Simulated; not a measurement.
# SiPO (doublet): PBE, r2SCAN, PBE0, B3LYP, r2SCANh over vertical spin and charge gaps and displaced geometries, cc-pVDZ, part 2 of 3

Gaussian basis; cc-pVDZ, all electrons in the functionals. The steps go on from the part before.

## Step 14: PBE0, charge 0, doublet

File in.yaml:

```yaml
crystal:
  periodic: [false, false, false]
  atoms:
    - {symbol: P, position_ang: [0.000000, 0.000000, -1.622100]}
    - {symbol: O, position_ang: [0.000000, 0.000000, -0.002600]}
    - {symbol: Si, position_ang: [0.000000, 0.000000, 1.624700]}
basis:
  gaussian: {orbitals: cc-pVDZ}
magnetization: {spin_polarized: true, initial_magnetization: 1}
hamiltonian: {xc: {name: PBE0}}
output: {forces: true, orbitals: {seedname: orbitals}}
```

Launch:

```
dft run in.yaml --threads 1 --pin off --events-out ev --progress --plain --max-ram 2393MiB
```

The program printed:

```text
Functional definition: PBE0
  name "PBE0"
  cite "Adamo & Barone, J. Chem. Phys. 110, 6158 (1999) doi:10.1063/1.478522"
  cite "Perdew, Burke & Ernzerhof, Phys. Rev. Lett. 77, 3865 (1996) doi:10.1103/PhysRevLett.77.3865"
  parent pbe
  parameter a = 0.25
  parameter kappa = 0.804
  parameter beta = 0.06672455060314922
  exchange = (1 - a)*pbe_x(kappa = kappa, mu = beta*pi^2/3) + a*exact_x
  correlation = pbe_c(beta = beta)
506 factors; integrals over basis functions are off by at most 6.8e-4 eV
mean field evaluation 1: about -19195.9073 eV, gradient 3.2e1 eV
mean field evaluation 2: about -19148.1546 eV, gradient 9.1e1 eV
mean field evaluation 4: about -19194.3837 eV, gradient 2.8e1 eV
mean field evaluation 8: about -19201.6667 eV, gradient 1.1e0 eV
mean field evaluation 16: about -19201.9469 eV, gradient 2.9e-3 eV
mean field evaluation 32: about -19201.9469 eV, gradient 5.0e-3 eV
mean field evaluation 64: about -19199.4539 eV, gradient 8.4e0 eV
mean field -19201.94688765 eV, -705.6585325742 hartree, gradient 2.6e-5 eV, S^2 1.440271; 6 other end points of the search recorded, 0 dependent functions left out
the calculation of the forces begins
reference -19201.94691016 eV, -705.6585334014 hartree; 19, 18 occupied and 31, 32 virtual orbitals, 506 factors
Total energy: -19201.94691016 eV, -705.6585334014 hartree
Atom 0 at     0.000000     0.000000    -1.622100 Å, force    -0.000000    -0.000000    -1.324127 eV/Å
Atom 1 at     0.000000     0.000000    -0.002600 Å, force     0.000000     0.000000    -0.007941 eV/Å
Atom 2 at     0.000000     0.000000     1.624700 Å, force    -0.000000    -0.000000     1.332068 eV/Å
Dipole moment:    -0.000000     0.000000     0.179145 e Å
```

Run time: 7 s. Hardware: 1 thread of Arm Neoverse V1, shared host.

From the report: ⟨S²⟩ of the determinant 1.440 (pure doublet: 0.75). The determinant of PBE0 (⟨S²⟩ 1.44) is far from a pure spin state, so its energy mixes those of several spin states; that is harmless only where they are near-degenerate.

## Step 15: PBE0, charge 0, quartet

Changes to in.yaml since step 14:

```diff
@@ -8,4 +8,4 @@
   gaussian: {orbitals: cc-pVDZ}
-magnetization: {spin_polarized: true, initial_magnetization: 1}
+magnetization: {spin_polarized: true, initial_magnetization: 3}
 hamiltonian: {xc: {name: PBE0}}
-output: {forces: true, orbitals: {seedname: orbitals}}
+output: {orbitals: {seedname: orbitals}}
```

Launched as before.

The program printed, cut to the lines that bear on the results:

```text
Functional definition: PBE0
  name "PBE0"
  cite "Adamo & Barone, J. Chem. Phys. 110, 6158 (1999) doi:10.1063/1.478522"
  cite "Perdew, Burke & Ernzerhof, Phys. Rev. Lett. 77, 3865 (1996) doi:10.1103/PhysRevLett.77.3865"
  parent pbe
[...]
506 factors; integrals over basis functions are off by at most 6.8e-4 eV
[...]
mean field -19201.62376711 eV, -705.6466581131 hartree, gradient 2.4e-5 eV, S^2 3.763820; 0 other end points of the search recorded, 0 dependent functions left out
reference -19201.62379001 eV, -705.6466589550 hartree; 20, 17 occupied and 30, 33 virtual orbitals, 506 factors
Total energy: -19201.62379001 eV, -705.6466589550 hartree
```

It took 2 s on 1 thread of Arm Neoverse V1, shared host.

From the report: ⟨S²⟩ of the determinant 3.764 (pure quartet: 3.75).

From charge 0, doublet: +31.2 kJ/mol.

## Step 16: PBE0, charge 1, singlet

Changes to in.yaml since step 15:

```diff
@@ -8,3 +8,4 @@
   gaussian: {orbitals: cc-pVDZ}
-magnetization: {spin_polarized: true, initial_magnetization: 3}
+total_charge: 1
+magnetization: {spin_polarized: true, initial_magnetization: 0}
 hamiltonian: {xc: {name: PBE0}}
```

The command is unchanged.

The program printed, cut to the lines that bear on the results:

```text
Functional definition: PBE0
  name "PBE0"
  cite "Adamo & Barone, J. Chem. Phys. 110, 6158 (1999) doi:10.1063/1.478522"
  cite "Perdew, Burke & Ernzerhof, Phys. Rev. Lett. 77, 3865 (1996) doi:10.1103/PhysRevLett.77.3865"
  parent pbe
[...]
506 factors; integrals over basis functions are off by at most 6.8e-4 eV
[...]
mean field -19194.85204901 eV, -705.3978020631 hartree, gradient 3.3e-5 eV, S^2 1.013046; 4 other end points of the search recorded, 0 dependent functions left out
reference -19194.85207038 eV, -705.3978028485 hartree; 18, 18 occupied and 32, 32 virtual orbitals, 506 factors
Total energy: -19194.85207038 eV, -705.3978028485 hartree
```

It took 7 s on 1 thread of Arm Neoverse V1, shared host.

From the report: ⟨S²⟩ of the determinant 1.013 (pure singlet: 0.00). The determinant of PBE0 (⟨S²⟩ 1.01) is far from a pure spin state, so its energy mixes those of several spin states; that is harmless only where they are near-degenerate.

From charge 0, doublet: +684.5 kJ/mol.

## Step 17: PBE0, charge 1, triplet

Changes to in.yaml since step 16:

```diff
@@ -9,4 +9,4 @@
 total_charge: 1
-magnetization: {spin_polarized: true, initial_magnetization: 0}
+magnetization: {spin_polarized: true, initial_magnetization: 2}
 hamiltonian: {xc: {name: PBE0}}
-output: {orbitals: {seedname: orbitals}}
+output: {forces: true, orbitals: {seedname: orbitals}}
```

Same command.

The program printed:

```text
Functional definition: PBE0
  name "PBE0"
  cite "Adamo & Barone, J. Chem. Phys. 110, 6158 (1999) doi:10.1063/1.478522"
  cite "Perdew, Burke & Ernzerhof, Phys. Rev. Lett. 77, 3865 (1996) doi:10.1103/PhysRevLett.77.3865"
  parent pbe
  parameter a = 0.25
  parameter kappa = 0.804
  parameter beta = 0.06672455060314922
  exchange = (1 - a)*pbe_x(kappa = kappa, mu = beta*pi^2/3) + a*exact_x
  correlation = pbe_c(beta = beta)
506 factors; integrals over basis functions are off by at most 6.8e-4 eV
mean field evaluation 1: about -19180.0086 eV, gradient 6.2e1 eV
mean field evaluation 2: about -19059.5146 eV, gradient 1.4e2 eV
mean field evaluation 4: about -19193.9743 eV, gradient 1.1e1 eV
mean field evaluation 8: about -19195.1593 eV, gradient 3.9e-1 eV
mean field evaluation 16: about -19195.1617 eV, gradient 2.1e-4 eV
mean field -19195.16173865 eV, -705.4091829475 hartree, gradient 4.2e-5 eV, S^2 2.013732; 0 other end points of the search recorded, 0 dependent functions left out
the calculation of the forces begins
reference -19195.16176108 eV, -705.4091837716 hartree; 19, 17 occupied and 31, 33 virtual orbitals, 506 factors
Total energy: -19195.16176108 eV, -705.4091837716 hartree
Atom 0 at     0.000000     0.000000    -1.622100 Å, force    -0.000000    -0.000000    -2.058963 eV/Å
Atom 1 at     0.000000     0.000000    -0.002600 Å, force     0.000000     0.000000     2.091200 eV/Å
Atom 2 at     0.000000     0.000000     1.624700 Å, force    -0.000000    -0.000000    -0.032237 eV/Å
Dipole moment:    -0.000000     0.000000     0.659254 e Å
```

It took 2.2 s on 1 thread of Arm Neoverse V1, shared host.

From the report: ⟨S²⟩ of the determinant 2.014 (pure triplet: 2.00).

From charge 0, doublet: +654.7 kJ/mol.

## Step 18: PBE0, displaced geometry v1

File in.yaml:

```yaml
crystal:
  periodic: [false, false, false]
  atoms:
    - {symbol: P, position_ang: [-0.015433, -0.009008, -1.600460]}
    - {symbol: O, position_ang: [-0.016266, -0.025151, 0.007887]}
    - {symbol: Si, position_ang: [0.031698, 0.034159, 1.592573]}
basis:
  gaussian: {orbitals: cc-pVDZ}
magnetization: {spin_polarized: true, initial_magnetization: 1}
hamiltonian: {xc: {name: PBE0}}
output: {forces: true, orbitals: {seedname: orbitals}}
```

Launched as before.

The program printed:

```text
Functional definition: PBE0
  name "PBE0"
  cite "Adamo & Barone, J. Chem. Phys. 110, 6158 (1999) doi:10.1063/1.478522"
  cite "Perdew, Burke & Ernzerhof, Phys. Rev. Lett. 77, 3865 (1996) doi:10.1103/PhysRevLett.77.3865"
  parent pbe
  parameter a = 0.25
  parameter kappa = 0.804
  parameter beta = 0.06672455060314922
  exchange = (1 - a)*pbe_x(kappa = kappa, mu = beta*pi^2/3) + a*exact_x
  correlation = pbe_c(beta = beta)
506 factors; integrals over basis functions are off by at most 6.6e-4 eV
mean field evaluation 1: about -19196.0832 eV, gradient 3.2e1 eV
mean field evaluation 2: about -19153.1896 eV, gradient 8.7e1 eV
mean field evaluation 4: about -19195.1855 eV, gradient 2.6e1 eV
mean field evaluation 8: about -19201.5841 eV, gradient 9.1e-1 eV
mean field evaluation 16: about -19201.8423 eV, gradient 3.7e-3 eV
mean field evaluation 32: about -19201.6834 eV, gradient 3.1e0 eV
mean field evaluation 64: about -19201.6592 eV, gradient 1.0e-4 eV
mean field evaluation 96: about -19201.6588 eV, gradient 3.7e-3 eV
mean field evaluation 128: about -19200.9866 eV, gradient 4.1e0 eV
mean field -19201.84232524 eV, -705.6546899764 hartree, gradient 8.9e-11 eV, S^2 1.399422; 9 other end points of the search recorded, 0 dependent functions left out
the calculation of the forces begins
reference -19201.84234767 eV, -705.6546908006 hartree; 19, 18 occupied and 31, 32 virtual orbitals, 506 factors
Total energy: -19201.84234767 eV, -705.6546908006 hartree
Atom 0 at    -0.015433    -0.009008    -1.600460 Å, force    -0.023328    -0.017969    -1.948146 eV/Å
Atom 1 at    -0.016266    -0.025151     0.007887 Å, force    -0.038870    -0.051403    -0.922894 eV/Å
Atom 2 at     0.031698     0.034159     1.592573 Å, force     0.062198     0.069372     2.871041 eV/Å
Dipole moment:     0.007561     0.009933     0.186606 e Å
```

Run time: 28 s. Hardware: 1 thread of Arm Neoverse V1, shared host.

From the report: ⟨S²⟩ of the determinant 1.399 (pure doublet: 0.75). The determinant of PBE0 (⟨S²⟩ 1.40) is far from a pure spin state, so its energy mixes those of several spin states; that is harmless only where they are near-degenerate.

From charge 0, doublet: +10.1 kJ/mol.

Orbitals, density, ELF and potential are computed afterwards from the orbital file.

Frontier orbitals at PBE0/cc-pVDZ (alpha spin), with the share of their density that lies nearest to each atom:

```tsv
orbital	energy (eV)	lies on
HOMO-1	-6.18	P1 80 %; O2 11 %; Si3 8 %
HOMO	-5.86	P1 83 %; O2 12 %
LUMO	-2.18	Si3 80 %; O2 16 %
```

ELF in a plane through or near 3 of the atoms.

Ten even steps from '0' (0.00) to '9' (0.91):
```
0000000000000000000000000000
0000000000000000001211000000
0000011110000000013443200000
0000134431000000025776410000
0001245542101100036887520000
0012578763223431147999741000
0024799853346763357999852000
0136898411258986443479952000
0147994254159878513426852000
0147992488258528528853752000
0248992488248538528943752000
0147994265158878513425852000
0136898310147886443469852000
0025799853335653358999842000
0012588864222321258999731000
0001256653100000147887520000
0000134432100000136776410000
0000011111000000024543200000
0000000000000000012221000000
0000000000000000000000000000
```
The map spans 8.4 Å across and 5.3 Å up, centred on the molecule. Atoms in the plane (x, y in Å): P1 (1.6, 0.0), O2 (0.0, 0.0), Si3 (-1.6, 0.0).

log10 of the density (e/Å³) in the same plane.

Ten even steps from ' ' (-4.0) to '@' (1.9):
```
        ................      ......::::::....          
      ....::::::::::::........::::::::::::::::....      
  ....::::::----------::::::::::--------------::....    
  ..::::::----====----------------==========----::....  
....::::----==================================--::::..  
..::::----====++++++====++++++====++++++++++==----::..  
..::----==++++++++++++++++****++++++******++++==--::::..
::::--====++++************####**************++==----::..
::::--====++**##%%%%****##%%####****%%%%##**++====--::..
::::--==++++**%%@@@@##**##%%%%##**##@@@@%%****====--::..
::::--==++++**%%@@@@##**##%%%%##**##@@@@%%****====--::..
::::--====++**##%%%%****########****%%%%##**++====--::..
::::--====++++******************************++==----::..
..::----==++++++++++++++++++++++++++******++++==--::::..
..::::----====++++++============++++++++++++==----::..  
....::::----================--================--::::..  
  ..::::------======--------------==========----::....  
  ....::::::----------::::::::::--------------::....    
    ......::::::::::::::......::::::::--::::::....      
        ................      ......::::::......        
```
The map spans 8.4 Å across and 5.3 Å up, centred on the molecule. Atoms in the plane (x, y in Å): P1 (1.6, 0.0), O2 (0.0, 0.0), Si3 (-1.6, 0.0).

On the surface of density 0.002 e/bohr³ the electrostatic potential runs from -0.42 V near P1 to 1.66 V near Si3.

The spin density lies nearest to P1 63 %; Si3 30 % (beta excess); O2 8 %.

## Step 19: PBE0, displaced geometry v2

File in.yaml:

```yaml
crystal:
  periodic: [false, false, false]
  atoms:
    - {symbol: P, position_ang: [0.084376, 0.005225, -1.627102]}
    - {symbol: O, position_ang: [-0.080498, 0.013599, 0.003991]}
    - {symbol: Si, position_ang: [-0.003878, -0.018825, 1.623111]}
basis:
  gaussian: {orbitals: cc-pVDZ}
magnetization: {spin_polarized: true, initial_magnetization: 1}
hamiltonian: {xc: {name: PBE0}}
output: {orbitals: {seedname: orbitals}}
```

The command is unchanged.

The program printed, cut to the lines that bear on the results:

```text
Functional definition: PBE0
  name "PBE0"
  cite "Adamo & Barone, J. Chem. Phys. 110, 6158 (1999) doi:10.1063/1.478522"
  cite "Perdew, Burke & Ernzerhof, Phys. Rev. Lett. 77, 3865 (1996) doi:10.1103/PhysRevLett.77.3865"
  parent pbe
[...]
506 factors; integrals over basis functions are off by at most 6.9e-4 eV
[...]
mean field -19201.94734151 eV, -705.6585492532 hartree, gradient 9.3e-6 eV, S^2 1.432069; 7 other end points of the search recorded, 0 dependent functions left out
reference -19201.94736391 eV, -705.6585500763 hartree; 19, 18 occupied and 31, 32 virtual orbitals, 506 factors
Total energy: -19201.94736391 eV, -705.6585500763 hartree
```

Run time: 14 s. Hardware: 1 thread of Arm Neoverse V1, shared host.

From the report: ⟨S²⟩ of the determinant 1.432 (pure doublet: 0.75). The determinant of PBE0 (⟨S²⟩ 1.43) is far from a pure spin state, so its energy mixes those of several spin states; that is harmless only where they are near-degenerate.

From charge 0, doublet: 0.0 kJ/mol.

Orbitals, density, ELF and potential are computed afterwards from the orbital file.

Frontier orbitals at PBE0/cc-pVDZ (alpha spin), with the share of their density that lies nearest to each atom:

```tsv
orbital	energy (eV)	lies on
HOMO-1	-6.21	P1 81 %; O2 12 %; Si3 8 %
HOMO	-5.91	P1 83 %; O2 12 %
LUMO	-2.22	Si3 81 %; O2 15 %
```

ELF in a plane through or near 3 of the atoms.

Ten even steps from '0' (0.00) to '9' (0.91):
```
0000000000000000000000000000
0000001122100000000000000000
0000023454300000001111100000
0000246776400000012344320000
0000368998510011124677641000
0001478998610122124788752100
0001589998622454334689984200
0002689855535787521248996310
0002686233168888625614997410
0002674478278458647852997410
0002684378188247748933997410
0002788311178889713316996310
0002799975547898621259985200
0002689998524676423589873100
0001578987311343223577641000
0001467886300222112456531000
0000245664200000001232210000
0000013333100000000000000000
0000000111000000000000000000
0000000000000000000000000000
```
The map spans 8.5 Å across and 5.4 Å up, centred on the molecule. Atoms in the plane (x, y in Å): P1 (-1.6, 0.0), O2 (0.0, -0.1), Si3 (1.6, 0.0).

On the surface of density 0.002 e/bohr³ the electrostatic potential runs from -0.38 V near P1 to 1.75 V near Si3.

The spin density lies nearest to P1 63 %; Si3 29 % (beta excess); O2 8 %.

## Step 20: B3LYP, charge 0, doublet

File in.yaml:

```yaml
crystal:
  periodic: [false, false, false]
  atoms:
    - {symbol: P, position_ang: [0.000000, 0.000000, -1.622100]}
    - {symbol: O, position_ang: [0.000000, 0.000000, -0.002600]}
    - {symbol: Si, position_ang: [0.000000, 0.000000, 1.624700]}
basis:
  gaussian: {orbitals: cc-pVDZ}
magnetization: {spin_polarized: true, initial_magnetization: 1}
hamiltonian: {xc: {name: B3LYP}}
```

The command is unchanged.

The program printed, cut to the lines that bear on the results:

```text
Functional definition: B3LYP
  name "B3LYP"
  cite "Stephens, Devlin, Chabalowski & Frisch, J. Phys. Chem. 98, 11623 (1994) doi:10.1021/j100096a001"
  cite "Becke, Phys. Rev. A 38, 3098 (1988) doi:10.1103/PhysRevA.38.3098"
  cite "Lee, Yang & Parr, Phys. Rev. B 37, 785 (1988) doi:10.1103/PhysRevB.37.785"
  cite "Vosko, Wilk & Nusair, Can. J. Phys. 58, 1200 (1980) doi:10.1139/p80-159"
[...]
506 factors; integrals over basis functions are off by at most 6.8e-4 eV
[...]
mean field -19211.99182905 eV, -706.0276773619 hartree, gradient 2.6e-5 eV, S^2 1.320701; 11 other end points of the search recorded, 0 dependent functions left out
reference -19211.99203596 eV, -706.0276849657 hartree; 19, 18 occupied and 31, 32 virtual orbitals, 506 factors
Total energy: -19211.99203596 eV, -706.0276849657 hartree
```

It took 9 s on 1 thread of Arm Neoverse V1, shared host.

From the report: ⟨S²⟩ of the determinant 1.321 (pure doublet: 0.75). The determinant of B3LYP (⟨S²⟩ 1.32) is far from a pure spin state, so its energy mixes those of several spin states; that is harmless only where they are near-degenerate.

## Step 21: B3LYP, charge 0, quartet

Changes to in.yaml since step 20:

```diff
@@ -8,3 +8,3 @@
   gaussian: {orbitals: cc-pVDZ}
-magnetization: {spin_polarized: true, initial_magnetization: 1}
+magnetization: {spin_polarized: true, initial_magnetization: 3}
 hamiltonian: {xc: {name: B3LYP}}
```

The command is unchanged.

The program printed, cut to the lines that bear on the results:

```text
Functional definition: B3LYP
  name "B3LYP"
  cite "Stephens, Devlin, Chabalowski & Frisch, J. Phys. Chem. 98, 11623 (1994) doi:10.1021/j100096a001"
  cite "Becke, Phys. Rev. A 38, 3098 (1988) doi:10.1103/PhysRevA.38.3098"
  cite "Lee, Yang & Parr, Phys. Rev. B 37, 785 (1988) doi:10.1103/PhysRevB.37.785"
  cite "Vosko, Wilk & Nusair, Can. J. Phys. 58, 1200 (1980) doi:10.1139/p80-159"
[...]
506 factors; integrals over basis functions are off by at most 6.8e-4 eV
[...]
mean field -19211.58405803 eV, -706.0126920534 hartree, gradient 2.3e-5 eV, S^2 3.759542; 1 other end points of the search recorded, 0 dependent functions left out
reference -19211.58426168 eV, -706.0126995373 hartree; 20, 17 occupied and 30, 33 virtual orbitals, 506 factors
Total energy: -19211.58426168 eV, -706.0126995373 hartree
```

It took 2.4 s on 1 thread of Arm Neoverse V1, shared host.

From the report: ⟨S²⟩ of the determinant 3.760 (pure quartet: 3.75).

From charge 0, doublet: +39.3 kJ/mol.

## Step 22: B3LYP, charge 1, singlet

Changes to in.yaml since step 21:

```diff
@@ -8,3 +8,4 @@
   gaussian: {orbitals: cc-pVDZ}
-magnetization: {spin_polarized: true, initial_magnetization: 3}
+total_charge: 1
+magnetization: {spin_polarized: true, initial_magnetization: 0}
 hamiltonian: {xc: {name: B3LYP}}
```

Same command.

The program printed, cut to the lines that bear on the results:

```text
Functional definition: B3LYP
  name "B3LYP"
  cite "Stephens, Devlin, Chabalowski & Frisch, J. Phys. Chem. 98, 11623 (1994) doi:10.1021/j100096a001"
  cite "Becke, Phys. Rev. A 38, 3098 (1988) doi:10.1103/PhysRevA.38.3098"
  cite "Lee, Yang & Parr, Phys. Rev. B 37, 785 (1988) doi:10.1103/PhysRevB.37.785"
  cite "Vosko, Wilk & Nusair, Can. J. Phys. 58, 1200 (1980) doi:10.1139/p80-159"
[...]
506 factors; integrals over basis functions are off by at most 6.8e-4 eV
[...]
mean field -19204.98658856 eV, -705.7702395222 hartree, gradient 6.5e-5 eV, S^2 1.009625; 6 other end points of the search recorded, 0 dependent functions left out
reference -19204.98678542 eV, -705.7702467565 hartree; 18, 18 occupied and 32, 32 virtual orbitals, 506 factors
Total energy: -19204.98678542 eV, -705.7702467565 hartree
```

Run time: 7 s. Hardware: 1 thread of Arm Neoverse V1, shared host.

From the report: ⟨S²⟩ of the determinant 1.010 (pure singlet: 0.00). The determinant of B3LYP (⟨S²⟩ 1.01) is far from a pure spin state, so its energy mixes those of several spin states; that is harmless only where they are near-degenerate.

From charge 0, doublet: +675.9 kJ/mol.

## Step 23: B3LYP, charge 1, triplet

Changes to in.yaml since step 22:

```diff
@@ -9,3 +9,3 @@
 total_charge: 1
-magnetization: {spin_polarized: true, initial_magnetization: 0}
+magnetization: {spin_polarized: true, initial_magnetization: 2}
 hamiltonian: {xc: {name: B3LYP}}
```

The command is unchanged.

The program printed, cut to the lines that bear on the results:

```text
Functional definition: B3LYP
  name "B3LYP"
  cite "Stephens, Devlin, Chabalowski & Frisch, J. Phys. Chem. 98, 11623 (1994) doi:10.1021/j100096a001"
  cite "Becke, Phys. Rev. A 38, 3098 (1988) doi:10.1103/PhysRevA.38.3098"
  cite "Lee, Yang & Parr, Phys. Rev. B 37, 785 (1988) doi:10.1103/PhysRevB.37.785"
  cite "Vosko, Wilk & Nusair, Can. J. Phys. 58, 1200 (1980) doi:10.1139/p80-159"
[...]
506 factors; integrals over basis functions are off by at most 6.8e-4 eV
[...]
mean field -19205.24477263 eV, -705.7797276115 hartree, gradient 2.9e-5 eV, S^2 2.009420; 0 other end points of the search recorded, 0 dependent functions left out
reference -19205.24497086 eV, -705.7797348964 hartree; 19, 17 occupied and 31, 33 virtual orbitals, 506 factors
Total energy: -19205.24497086 eV, -705.7797348964 hartree
```

Run time: 1.8 s. Hardware: 1 thread of Arm Neoverse V1, shared host.

From the report: ⟨S²⟩ of the determinant 2.009 (pure triplet: 2.00).

From charge 0, doublet: +651.0 kJ/mol.

(Part 2 of 3 ends here.)
